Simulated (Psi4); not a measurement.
# H2O2 (hydrogen peroxide), step by step, part 3 of 3

Psi4 1.11.

## Step 6: The doublet anion: a geometry optimisation at UCAM-B3LYP/def2-SVPD (density fitting) (run 5)

The input, calc.py:

```python
import psi4

psi4.set_memory(1600000000)
psi4.set_num_threads(1)
psi4.core.set_output_file('h2o2.out', False)

molecule = psi4.geometry("""
-1 2
O     -0.484944    -0.581053     0.034172
O      0.046325     0.728389     0.203391
H      0.185925    -1.125530     0.469391
H      0.254461     0.977754    -0.707890
symmetry c1
""")

options = {'basis': 'def2-SVPD', 'reference': 'uks', 'geom_maxiter': 50}
psi4.set_options(options)

e_tot = psi4.optimize('cam-b3lyp', molecule=molecule)
print(f'total energy {e_tot:.8f} hartree = {e_tot * 27.211386:.5f} eV')
print(molecule.to_string(dtype='xyz', units='Angstrom'))
```

Started as:

```console
$ python calc.py
```

h2o2.out:

```text
gradient() will perform analytic gradient computation.

   => Loading Basis Set <=

    Name: DEF2-SVPD
    Role: ORBITAL
    Keyword: BASIS

         ---------------------------------------------------------
                                   SCF
                              UKS Reference
                        1 Threads,   1525 MiB Core
         ---------------------------------------------------------

  ==> Geometry <==

    Molecular point group: c1
    Full point group: C1

    Geometry (in Angstrom), charge = -1, multiplicity = 2:

       Center              X                  Y                   Z               Mass
    ------------   -----------------  -----------------  -----------------  -----------------
         O           -0.291685691179    -0.645974725370    -0.070500385518    15.994914619570
         O            0.239583308821     0.663467274630     0.098718614482    15.994914619570
         H            0.379183308821    -1.190451725370     0.364718614482     1.007825032230
         H            0.447719308821     0.912832274630    -0.812562385518     1.007825032230

  Running in c1 symmetry.

  Rotational constants: A =     10.22472  B =      0.91072  C =      0.88126 [cm^-1]
  Rotational constants: A = 306529.52873  B =  27302.62386  C =  26419.51220 [MHz]
  Nuclear repulsion =   37.275945651647369

  Charge       = -1
  Multiplicity = 2
  Electrons    = 19
  Nalpha       = 10
  Nbeta        = 9

  ==> Algorithm <==

  SCF Algorithm Type is DF.
  DIIS enabled.
  MOM disabled.
  Fractional occupation disabled.
  Guess Type is SAD.
  Energy threshold   = 1.00e-08
  Density threshold  = 1.00e-08
  Integral threshold = 1.00e-12

  ==> Primary Basis <==

  Basis Set: DEF2-SVPD
    Blend: DEF2-SVPD
    Number of shells: 26
    Number of basis functions: 62
    Number of Cartesian functions: 66
    Spherical Harmonics?: true
    Max angular momentum: 2

  ==> DFT Potential <==

   => LibXC <=

    Version 7.1.2

   => Composite Functional: CAM-B3LYP <=

    CAM-B3LYP Hyb-GGA Exchange-Correlation Functional

    Deriv               =              1
    GGA                 =           TRUE
    Meta                =          FALSE

    Exchange Hybrid     =           TRUE
    MP2 Hybrid          =          FALSE

   => Exchange Functionals <=

    0.3500         Becke 88 [omega = 0.3300]
    0.4600   Short-range recipe for B88 functional - erf [omega = 0.3300]

   => Exact (HF) Exchange <=

    0.4600            HF,LR [omega = 0.3300]
    0.1900               HF

   => Correlation Functionals <=

    0.1900   Vosko, Wilk & Nusair (VWN5)
    0.8100   Lee, Yang & Parr

   => LibXC Density Thresholds  <==

    XC_HYB_GGA_XC_CAM_B3LYP:  1.00E-14

   => Molecular Quadrature <=

    Radial Scheme          =       TREUTLER
    Pruning Scheme         =           NONE
    Nuclear Scheme         =       TREUTLER

    Blocking Scheme        =         OCTREE
    BS radius alpha        =              1
    Pruning alpha          =              1
    Radial Points          =             75
    Spherical Points       =            302
    Total Points           =          88674
    Total Blocks           =            712
    Max Points             =            256
    Max Functions          =             62
    Weights Tolerance      =       1.00E-15

   => Loading Basis Set <=

    Name: (DEF2-SVPD AUX)
    Role: JKFIT
    Keyword: DF_BASIS_SCF

  ==> Integral Setup <==

  DFHelper Memory: AOs need 0.017 GiB; user supplied 0.963 GiB.
  SCF_SUBTYPE=INCORE selected. In-core MEM_DF algorithm will be used.
  Using in-core AOs.

  ==> MemDFJK: Density-Fitted J/K Matrices <==

    J tasked:                   Yes
    K tasked:                   Yes
    wK tasked:                  Yes
    Omega:                3.300E-01
    Memory [MiB]:               986
    Algorithm:                 Core
    Schwarz Cutoff:           1E-12
    Mask sparsity (%):       0.0000
    Fitting Condition:        1E-10

   => Auxiliary Basis Set <=

  Basis Set: (DEF2-SVPD AUX)
    Blend: DEF2-UNIVERSAL-JKFIT
    Number of shells: 62
    Number of basis functions: 190
    Number of Cartesian functions: 226
    Spherical Harmonics?: true
    Max angular momentum: 4

  Cached 100.0% of DFT collocation blocks in 0.154 [GiB].

  Minimum eigenvalue in the overlap matrix is 7.1482646869E-04.
  Reciprocal condition number of the overlap matrix is 1.1706378643E-04.
    Using symmetric orthogonalization.

  ==> Pre-Iterations <==

  SCF Guess: Superposition of Atomic Densities via on-the-fly atomic UHF (no occupation information).

   -------------------------
    Irrep   Nso     Nmo
   -------------------------
     A         62      62
   -------------------------
    Total      62      62
   -------------------------

  ==> Iterations <==

                           Total Energy        Delta E     RMS |[F,P]|

[... 1 line left out ...]
   @DF-UKS iter   1:  -150.91310098009723   -4.52787e-03   1.46576e-02 ADIIS/DIIS
[... 12 lines left out ...]
   @DF-UKS iter  14:  -151.32762549821791   -4.31442e-11   3.16238e-08 DIIS
[... 63 lines left out ...]
    DFT Exchange-Correlation Energy =     -13.2013818449648905
[... 295 lines left out ...]
                           Total Energy        Delta E     RMS |[F,P]|
[... 13 lines left out ...]
   @DF-UKS iter  12:  -151.35327160988842   -5.76961e-12   4.19889e-08 DIIS
[... 30 lines left out ...]
    Two-Electron Energy =                 109.4705846936568605
[... 195 lines left out ...]
    Weights Tolerance      =       1.00E-15
[... 50 lines left out ...]
   @DF-UKS iter  11:  -151.39580585420970   -3.67126e-08   4.87093e-07 DIIS
[... 30 lines left out ...]
    One-Electron Energy =                -270.6750283099993339
[... 129 lines left out ...]
	  Convergence Criteria     1.00e-06 *    3.00e-04 *             o    1.20e-03 *             o
[... 116 lines left out ...]
   @DF-UKS iter  10:  -151.39915632187714   -7.21286e-09   2.75031e-07 DIIS
[... 30 lines left out ...]
    One-Electron Energy =                -271.3877607704661159
[... 129 lines left out ...]
	  Convergence Criteria     1.00e-06 *    3.00e-04 *             o    1.20e-03 *             o
[... 116 lines left out ...]
   @DF-UKS iter  10:  -151.40102933140233   -3.12809e-09   1.13912e-07 DIIS
[... 30 lines left out ...]
    Two-Electron Energy =                 104.2932333544776213
[... 195 lines left out ...]
    Weights Tolerance      =       1.00E-15
[... 50 lines left out ...]
   @DF-UKS iter  11:  -151.40381205321984   -1.15961e-10   2.30166e-08 DIIS
[... 30 lines left out ...]
    DFT Exchange-Correlation Energy =     -13.1915737368343393
[... 232 lines left out ...]
                           Total Energy        Delta E     RMS |[F,P]|
[... 13 lines left out ...]
   @DF-UKS iter  12:  -151.41124474316359   -1.74509e-11   1.22214e-08 DIIS
[... 30 lines left out ...]
    DFT Exchange-Correlation Energy =     -13.2043265834968011
[... 226 lines left out ...]
                           Total Energy        Delta E     RMS |[F,P]|
[... 13 lines left out ...]
   @DF-UKS iter  12:  -151.41984544843643   -1.45803e-11   1.07614e-08 DIIS
[... 30 lines left out ...]
    DFT Exchange-Correlation Energy =     -13.2021749348633417
[... 214 lines left out ...]
                           Total Energy        Delta E     RMS |[F,P]|
[... 13 lines left out ...]
   @DF-UKS iter  12:  -151.42556529277914   -4.99085e-11   1.90446e-08 DIIS
[... 30 lines left out ...]
    DFT Exchange-Correlation Energy =     -13.1939738612521715
[... 214 lines left out ...]
                           Total Energy        Delta E     RMS |[F,P]|
[... 13 lines left out ...]
   @DF-UKS iter  12:  -151.43005014444086   -6.59668e-11   2.43901e-08 DIIS
[... 30 lines left out ...]
    DFT Exchange-Correlation Energy =     -13.1909987300351155
[... 214 lines left out ...]
                           Total Energy        Delta E     RMS |[F,P]|
[... 13 lines left out ...]
   @DF-UKS iter  12:  -151.43047405561890   -1.24828e-10   3.18577e-08 DIIS
[... 30 lines left out ...]
    DFT Exchange-Correlation Energy =     -13.1960152369521282
[... 214 lines left out ...]
                           Total Energy        Delta E     RMS |[F,P]|
[... 13 lines left out ...]
   @DF-UKS iter  12:  -151.43042535823957   -3.07722e-10   2.19697e-08 DIIS
[... 30 lines left out ...]
    DFT Exchange-Correlation Energy =     -13.1825062431221482
[... 214 lines left out ...]
                           Total Energy        Delta E     RMS |[F,P]|
[... 13 lines left out ...]
   @DF-UKS iter  12:  -151.43085737560079   -2.25555e-10   1.40132e-08 DIIS
[... 30 lines left out ...]
    DFT Exchange-Correlation Energy =     -13.1881875576382424
[... 214 lines left out ...]
                           Total Energy        Delta E     RMS |[F,P]|
[... 13 lines left out ...]
   @DF-UKS iter  12:  -151.43088201948063   -7.38964e-13   6.87077e-09 DIIS
[... 30 lines left out ...]
    Empirical Dispersion Energy =           0.0000000000000000
[... 215 lines left out ...]
   @DF-UKS iter   0:  -151.43087375025175   -1.51431e+02   7.93033e-05
[... 20 lines left out ...]
   @S^2 Expected:                7.500000000E-01
[... 45 lines left out ...]
 Dipole X            :         -0.1646716            0.4612711            0.2965995
[... 192 lines left out ...]
   @DF-UKS iter   3:  -151.43088356564212   -4.55793e-08   1.48384e-06 DIIS
[... 20 lines left out ...]
   @S   Observed:                5.000000000E-01
[... 34 lines left out ...]
    Final Occupation by Irrep:
              A
    DOCC [     9 ]
    SOCC [     1 ]
    NA   [    10 ]
    NB   [     9 ]

  @DF-UKS Final Energy:  -151.43088365724495

   => Energetics <=

    Nuclear Repulsion Energy =             27.7784770051894228
    One-Electron Energy =                -268.7089128393289457
    Two-Electron Energy =                 102.6877964887526815
    DFT Exchange-Correlation Energy =     -13.1882443118581136
    Empirical Dispersion Energy =           0.0000000000000000
    VV10 Nonlocal Energy =                  0.0000000000000000
    Total Energy =                       -151.4308836572449763

  UHF NO Occupations:
  HONO-2 :    8  A 1.9997778
  HONO-1 :    9  A 1.9953439
  HONO-0 :   10  A 1.0000000
  LUNO+0 :   11  A 0.0046561
  LUNO+1 :   12  A 0.0002222
  LUNO+2 :   13  A 0.0001966
  LUNO+3 :   14  A 0.0001838

Computation Completed

Properties will be evaluated at   0.000000,   0.000000,   0.000000 [a0]

Properties computed using the SCF density matrix

 Multipole Moments:

 ------------------------------------------------------------------------------------
     Multipole            Electronic (a.u.)      Nuclear  (a.u.)        Total (a.u.)
 ------------------------------------------------------------------------------------

 L = 1.  Multiply by 2.5417464519 to convert [e a0] to [Debye]
 Dipole X            :         -0.1628429            0.4563631            0.2935201
 Dipole Y            :          0.0546611           -0.1532047           -0.0985436
 Dipole Z            :          0.0881943           -0.2471637           -0.1589694
 Magnitude           :                                                    0.3480462

 ------------------------------------------------------------------------------------

	total time  =          2 seconds =       0.03 minutes

         ------------------------------------------------------------
                                   SCF GRAD
         ------------------------------------------------------------

  ==> Geometry <==

    Molecular point group: c1
    Full point group: C1

    Geometry (in Angstrom), charge = -1, multiplicity = 2:

       Center              X                  Y                   Z               Mass
    ------------   -----------------  -----------------  -----------------  -----------------
         O           -0.426658678888    -1.067444900498    -0.086248217080    15.994914619570
         O            0.395975746230     1.077745401915     0.102865919032    15.994914619570
         H            0.308561763880    -0.953867410654     0.528938675380     1.007825032230
         H            0.178398643376     0.790390978296    -0.792673664494     1.007825032230

  Nuclear repulsion =   27.778477005189423

   => Molecular Quadrature <=

    Radial Scheme          =       TREUTLER
    Pruning Scheme         =           NONE
    Nuclear Scheme         =       TREUTLER

    Blocking Scheme        =         OCTREE
    BS radius alpha        =              1
    Pruning alpha          =              1
    Radial Points          =             75
    Spherical Points       =            302
    Total Points           =          88896
    Total Blocks           =            716
    Max Points             =            254
    Max Functions          =             62
    Weights Tolerance      =       1.00E-15

  -Total Gradient:
     Atom            X                  Y                   Z
    ------   -----------------  -----------------  -----------------
       1       -0.000027172835    -0.000015265015    -0.000015023481
       2        0.000007384076     0.000021891114     0.000025742629
       3        0.000023652988     0.000008393491     0.000005365440
       4        0.000001855547    -0.000016939896    -0.000019181024

	total time  =          1 seconds =       0.02 minutes

    			-----------------------------------------

    			 OPTKING 3.0: for geometry optimizations

    			        with contributions from

    			-----------------------------------------

	                            ===> Fragment 1 <==

	 Z (Atomic Numbers)          Masses                          Geom
	       8.000000            15.994915         -0.80626805 -2.01717852 -0.16298551
	       8.000000            15.994915          0.74828571  2.03664364  0.19438841
	       1.000000             1.007825          0.58309723 -1.80254817  0.99954923
	       1.000000             1.007825          0.33712458  1.49362248 -1.49793613

	 - Coordinate -           - BOHR/RAD -       - ANG/DEG -
	 R(1,2)           =         4.356355           2.305284
	 R(1,3)           =         1.824250           0.965352
	 R(2,4)           =         1.824250           0.965351
	 B(1,2,4)         =         1.122393          64.308381
	 B(2,1,3)         =         1.122379          64.307587
	 D(3,1,2,4)       =         2.420483         138.683462

	        --- Internal Coordinate Step in ANG or DEG, aJ/ANG or AJ/DEG ---
	-------------------------------------------------------------------------------
	           Coordinate      Previous         Force          Change          New
	           ----------      --------        ------          ------        ------
	               R(1,2)       2.30528       -0.00007       -0.00035       2.30493
	               R(1,3)       0.96535       -0.00018       -0.00002       0.96533
	               R(2,4)       0.96535       -0.00018       -0.00002       0.96533
	             B(1,2,4)      64.30838        0.00000        0.04407      64.35245
	             B(2,1,3)      64.30759        0.00000        0.04409      64.35167
	           D(3,1,2,4)     138.68346        0.00000        0.15061     138.83407
	-------------------------------------------------------------------------------

	                                 ==> Convergence Check <==

	Measures of convergence in internal coordinates in au.

	Criteria marked as inactive (o), active & met (*), and active & unmet ( ).

	----------------------------------------------------------------------------------------------
	   Step    Total Energy     Delta E     Max Force     RMS Force      Max Disp      RMS Disp
	----------------------------------------------------------------------------------------------
	  Convergence Criteria     1.00e-06 *    3.00e-04 *             o    1.20e-03 *             o
	----------------------------------------------------------------------------------------------
	    16    -151.43088366   -3.52e-07 *    2.24e-05 *    1.68e-05 o    2.63e-03      1.19e-03 o  ~
	----------------------------------------------------------------------------------------------

Next Geometry in Ang
	Fragment 1 (Ang)

	    O  -0.4262064882  -1.0674070075  -0.0864919560
	    O   0.3963364493   1.0774347294   0.1026693631
	    H   0.3082296597  -0.9543794459   0.5296980292
	    H   0.1779178537   0.7911757930  -0.7929927235

    Final optimized geometry and variables:
    Molecular point group: c1
    Full point group: C1

    Geometry (in Angstrom), charge = -1, multiplicity = 2:

    O           -0.426658678888    -1.067444900498    -0.086248217080
    O            0.395975746230     1.077745401915     0.102865919032
    H            0.308561763880    -0.953867410654     0.528938675380
    H            0.178398643376     0.790390978296    -0.792673664494

[set-up sections that repeat, and orbital energies of the middle runs, are left out above]
```

Wall time 69 s (1 thread of Intel Xeon 6975P-C (Granite Rapids), shared host); peak memory 0.41 GiB.

The path in brief:

| step | energy from the first frame kept (eV) | largest force (eV/Å) |
| --- | --- | --- |
| 0 | 0.0000 | 4.4184 |
| 1 | -0.6979 | 6.3850 |
| 2 | -1.8553 | 2.6405 |
| 3 | -1.9465 | 2.1434 |
| 4 | -1.9974 | 1.7855 |
| 5 | -2.0731 | 1.5126 |
| 6 | -2.2754 | 1.5988 |
| 7 | -2.5094 | 1.2256 |
| 8 | -2.6651 | 0.5283 |
| 9 | -2.7871 | 0.2073 |
| 10 | -2.7987 | 0.3499 |
| 11 | -2.7973 | 0.3674 |
| 12 | -2.8091 | 0.0511 |
| 13 | -2.8098 | 0.0083 |
| 14 | -2.8098 | 0.0042 |
| 15 | -2.8098 | 0.0018 |

After the run. Bond lengths: O1–H3 0.965 Å, O2–H4 0.965 Å. A long bond or contact: O1–O2 2.305 Å.

## Step 7: Outcome

This closing draws on all 3 parts.

```
                                                               quantity          value
                    run 1, CAM-B3LYP/def2-SVPD: total energy at the end  -151.39715 Eh
                              run 1, CAM-B3LYP/def2-SVPD: dipole moment         1.81 D
                                run 1, CAM-B3LYP/def2-SVPD: HOMO energy       -9.94 eV
                                run 1, CAM-B3LYP/def2-SVPD: LUMO energy        1.06 eV
                              run 1, CAM-B3LYP/def2-SVPD: HOMO–LUMO gap       11.00 eV
                                    doublet cation, run 2: total energy  -150.96489 Eh
              doublet cation, run 2: HOMO energy (highest over α and β)      -20.66 eV
               doublet cation, run 2: LUMO energy (lowest over α and β)      -13.68 eV
                                            doublet cation, run 2: ⟨S²⟩          0.754
                         doublet cation, run 3: total energy at the end  -151.00780 Eh
              doublet cation, run 3: HOMO energy (highest over α and β)      -20.46 eV
               doublet cation, run 3: LUMO energy (lowest over α and β)      -11.96 eV
                                            doublet cation, run 3: ⟨S²⟩          0.754
                                     doublet anion, run 4: total energy  -151.32763 Eh
               doublet anion, run 4: HOMO energy (highest over α and β)        2.70 eV
                doublet anion, run 4: LUMO energy (lowest over α and β)        5.37 eV
                                             doublet anion, run 4: ⟨S²⟩          0.751
                          doublet anion, run 5: total energy at the end  -151.43088 Eh
               doublet anion, run 5: HOMO energy (highest over α and β)       -2.15 eV
                doublet anion, run 5: LUMO energy (lowest over α and β)        4.04 eV
                                             doublet anion, run 5: ⟨S²⟩          0.761
 adiabatic electron affinity (to the doublet anion, no zero-point term)       0.918 eV
adiabatic ionisation energy (to the doublet cation, no zero-point term)      10.595 eV
```

The adiabatic electron affinity (to the doublet anion, no zero-point term) is 0.92 eV (21.2 kcal/mol). The second species lost a bond as it relaxed, so this leads to another structure. The adiabatic ionisation energy (to the doublet cation, no zero-point term) is 10.59 eV (1022 kJ/mol). The measured adiabatic value is 10.58 eV (NIST CCCBDB), which includes the change in zero-point energy. The optimisation (run 1, CAM-B3LYP/def2-SVPD) took 5 steps and changed the energy by -0.001 eV. The optimisation (doublet cation, run 3) took 7 steps and changed the energy by -1.168 eV.
